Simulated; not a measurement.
BaS (rock salt, space group No. 225), LDA in a plane-wave PAW code, all energies at zero smearing, with the estimated change up to a 700 eV cutoff added, with one set of potentials and settings (totals compare only within such a set). Cell of 2 atoms (1 Ba, 1 S): -6653.460 eV.

```
element             reference phase  E (eV/atom)
-------  --------------------------  -----------
Ba       Im-3m, 1 atoms in the cell   -5779.5825
S        Fddd, 32 atoms in the cell    -869.4931
```

Formation energy per atom, worked out: (-6653.460 − 1×(-5779.5825) − 1×(-869.4931))/2 = -2.192 eV/atom (-212 kJ per mol of atoms), at 0 K, without zero-point energy or fitted corrections.

Measured, for comparison: ΔH_f (eV/atom) -2.38 [room temperature; 298 K; as given in Yubo Zhang, Daniil A. Kitchaev, Julia Yang et al., npj Computational Materials (2018), doi:10.1038/s41524-018-0065-z] against -2.19. The calculation is for a static lattice.

Space group Fm-3m (rock salt). Symmetry was held in the LDA relaxation; phonons on a q-mesh show no instability. The references are the lowest solids computed at this level, not always the standard phases. Spin–orbit coupling is left out wherever it is not named.

Potentials: the later of the program's two PAW sets.
